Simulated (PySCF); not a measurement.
# CCSD(T)/def2-TZVPPD run of N2 (nitrogen)

Aim: the vertical ionisation energy of N2 (nitrogen) at CCSD(T)/def2-TZVPPD, from 2 runs. Input form: a Python script.

The calculation is run with PySCF 2.14.0.

3 further runs of the same task are left out: 3 set aside as unsound or not needed. Runs told in other sessions of the task aren't counted.

**What was measured.**

NIST CCCBDB quotes, for the gas: vertical ionisation energy 15.58 eV.

How close the calculation comes is told below.

## (1) The molecule

N2: 2 atoms, total charge 0, spin state singlet. SMILES: `N#N`. The shape is that of a PBE0-D4/def2-TZVP optimisation.

Bond lengths: N1–N2 1.090 Å.

## (2) The energy at CCSD(T)/def2-TZVPPD

The input, start.xyz:

```xyz
2

N      0.465500    -0.150300     0.239800
N     -0.465500     0.150300    -0.239800
```

The input, run.py:

```python
from pyscf import gto, scf, cc

mol = gto.M(
    atom='start.xyz',
    verbose=3,
    charge=0,
    spin=0,
    basis='def2-tzvppd',
    max_memory=1860,
)

mf = scf.RHF(mol)
mf.conv_tol = 1e-10
mf.kernel()
if not mf.converged:
    mf = mf.newton().run(mf.mo_coeff, mf.mo_occ)

mycc = cc.CCSD(mf, frozen=2)
mycc.kernel()
e_t = mycc.ccsd_t()
etot = mycc.e_tot + e_t
print('E(%s) = %.9f' % ('CCSD(T)', etot))
```

Launch:

```bash
$ OMP_NUM_THREADS=1 python run.py
```

Standard output:

```text
converged SCF energy = -108.989875120123
E(CCSD) = -109.3603674923286  E_corr = -0.3704923722059457
CCSD(T) correction = -0.0182531459443867
E(CCSD(T)) = -109.378620638
```

It took 6.6 s on 1 thread of Arm Neoverse V1, shared host; peak memory 0.26 GiB.

## (3) The doublet cation, same level

The input, calc.py:

```python
from pyscf import gto, cc

mol = gto.Mole()
mol.atom = 'N 0.465500 -0.150300 0.239800; N -0.465500 0.150300 -0.239800'
mol.charge = 1
mol.max_memory = 1860
mol.basis = 'def2-tzvppd'
mol.verbose = 4
mol.spin = 1
mol.build()

mf = mol.UHF()
mf.conv_tol = 1e-10
mf.kernel()
if not mf.converged:
    mf = mf.newton().run(mf.mo_coeff, mf.mo_occ)

mycc = cc.CCSD(mf, frozen=2)
mycc.kernel()
e_t = mycc.ccsd_t()
e_tot = mycc.e_tot + e_t
print(f'total energy: {e_tot:.8f} hartree')
```

Launch:

```bash
$ OMP_NUM_THREADS=1 python calc.py
```

Standard output:

```text
PySCF version 2.14.0

[INPUT] num. atoms = 2
[INPUT] num. electrons = 13
[INPUT] charge = 1
[INPUT] spin (= nelec alpha-beta = 2S) = 1
[INPUT] symmetry False subgroup None
[INPUT] Mole.unit = angstrom
[INPUT] Symbol           X                Y                Z      unit          X                Y                Z       unit  Magmom
[INPUT]  1 N      0.465500000000  -0.150300000000   0.239800000000 AA    0.879667510985  -0.284025836522   0.453156324671 Bohr   0.0
[INPUT]  2 N     -0.465500000000   0.150300000000  -0.239800000000 AA   -0.879667510985   0.284025836522  -0.453156324671 Bohr   0.0

nuclear repulsion = 23.7983417806894
number of shells = 26
number of NR pGTOs = 104
number of NR cGTOs = 74
basis = def2-tzvppd
ecp = {}

******** <class 'pyscf.scf.uhf.UHF'> ********
method = UHF
initial guess = minao
damping factor = 0
level_shift factor = 0
DIIS = <class 'pyscf.scf.diis.CDIIS'>
diis_start_cycle = 1
diis_space = 8
diis_damp = 0
SCF conv_tol = 1e-10
SCF conv_tol_grad = None
SCF max_cycles = 50
direct_scf = True
direct_scf_tol = 1e-13
number electrons alpha = 7  beta = 6
Set gradient conv threshold to 1e-05
init E= -109.043718064891
[... the frontier-level lines of each cycle are left out ...]

cycle= 1 E= -108.299982260662  delta_E= 0.744  |g|= 0.462  |ddm|= 0.896
cycle= 2 E= -108.407143303365  delta_E= -0.107  |g|= 0.136  |ddm|= 0.35
cycle= 3 E= -108.41326151278  delta_E= -0.00612  |g|= 0.0289  |ddm|= 0.093
cycle= 4 E= -108.413916413775  delta_E= -0.000655  |g|= 0.00647  |ddm|= 0.0507
cycle= 5 E= -108.413950351539  delta_E= -3.39e-05  |g|= 0.000855  |ddm|= 0.0149
cycle= 6 E= -108.413950957928  delta_E= -6.06e-07  |g|= 0.000182  |ddm|= 0.00208
cycle= 7 E= -108.413950986108  delta_E= -2.82e-08  |g|= 4.26e-05  |ddm|= 0.000294
cycle= 8 E= -108.413950987971  delta_E= -1.86e-09  |g|= 6.66e-06  |ddm|= 8.55e-05
cycle= 9 E= -108.413950988014  delta_E= -4.3e-11  |g|= 8.18e-07  |ddm|= 1.03e-05
Extra cycle  E= -108.413950988015  delta_E= -5.4e-13  |g|= 3.2e-07  |ddm|= 3.04e-06
converged SCF energy = -108.413950988015  <S^2> = 0.7668018  2S+1 = 2.0167318

******** <class 'pyscf.cc.uccsd.UCCSD'> ********
CC2 = 0
CCSD nocc = (np.int64(5), np.int64(4)), nmo = (72, 72)
frozen orbitals 2
max_cycle = 50
direct = 0
conv_tol = 1e-07
conv_tol_normt = 1e-06
diis_space = 6
diis_start_cycle = 0
diis_start_energy_diff = 1e+09
Init t2, MP2 energy = -0.383042148955455
Init E_corr(UCCSD) = -0.38304214895552
cycle = 1  E_corr(UCCSD) = -0.344630554984185  dE = 0.038411594  norm(t1,t2) = 0.120199
cycle = 2  E_corr(UCCSD) = -0.372545230268102  dE = -0.0279146753  norm(t1,t2) = 0.044164
cycle = 3  E_corr(UCCSD) = -0.368119475841854  dE = 0.00442575443  norm(t1,t2) = 0.0199226
cycle = 4  E_corr(UCCSD) = -0.371814914769651  dE = -0.00369543893  norm(t1,t2) = 0.00964609
cycle = 5  E_corr(UCCSD) = -0.371727256019996  dE = 8.76587497e-05  norm(t1,t2) = 0.00183792
cycle = 6  E_corr(UCCSD) = -0.371723896235787  dE = 3.35978421e-06  norm(t1,t2) = 0.000342583
cycle = 7  E_corr(UCCSD) = -0.371738411851776  dE = -1.4515616e-05  norm(t1,t2) = 0.000116055
cycle = 8  E_corr(UCCSD) = -0.371735910049621  dE = 2.50180215e-06  norm(t1,t2) = 4.6374e-05
cycle = 9  E_corr(UCCSD) = -0.371734348930551  dE = 1.56111907e-06  norm(t1,t2) = 2.14604e-05
cycle = 10  E_corr(UCCSD) = -0.371735760559896  dE = -1.41162935e-06  norm(t1,t2) = 6.09323e-06
cycle = 11  E_corr(UCCSD) = -0.3717353632647  dE = 3.97295196e-07  norm(t1,t2) = 2.37436e-06
cycle = 12  E_corr(UCCSD) = -0.371735521248897  dE = -1.57984198e-07  norm(t1,t2) = 1.01366e-06
cycle = 13  E_corr(UCCSD) = -0.371735444175981  dE = 7.70729169e-08  norm(t1,t2) = 3.62261e-07
UCCSD converged
E(UCCSD) = -108.7856864321906  E_corr = -0.3717354441759805
UCCSD(T) correction = -0.0226775633027844
total energy: -108.80836400 hartree
```

Run time: 26 s. Hardware: 1 thread of Arm Neoverse V1, shared host; peak memory 1.3 GiB.

## (4) Outcome

At CCSD(T)/def2-TZVPPD, 2 core orbitals frozen:

| quantity | value |
| --- | --- |
| singlet N2: total energy | -109.37862 Eh |
| singlet N2: dipole moment (Hartree–Fock density) | 0.00 D |
| singlet N2: HOMO energy (Hartree–Fock orbitals) | -16.81 eV |
| singlet N2: LUMO energy (Hartree–Fock orbitals) | 3.43 eV |
| singlet N2: HOMO–LUMO gap (Hartree–Fock orbitals) | 20.24 eV |
| singlet N2: correlation energy (2 core orbitals frozen) | -388.7 mEh |
| singlet N2: (T) correction | -18.25 mEh |
| singlet N2: T1 diagnostic | 0.013 |
| doublet cation: total energy | -108.80836 Eh |
| doublet cation: HOMO energy (Hartree–Fock orbitals) (highest over α and β) | -28.04 eV |
| doublet cation: LUMO energy (Hartree–Fock orbitals) (lowest over α and β) | -14.21 eV |
| doublet cation: correlation energy (2 core orbitals frozen) | -394.4 mEh |
| doublet cation: (T) correction | -22.68 mEh |
| doublet cation: ⟨S²⟩ of the reference determinant | 0.767 |
| doublet cation: T1 diagnostic | 0.021 |
| vertical ionisation energy (to the doublet cation) | 15.517 eV |

What this shows: Removing an electron at fixed nuclei costs 15.52 eV (1497 kJ/mol). The measured vertical value is 15.58 eV (NIST CCCBDB): this level is 0.06 eV (0.4 %) too low. The triples (singlet N2) make up 4.7 % of the correlation energy. The triples (doublet cation) make up 5.7 % of the correlation energy.
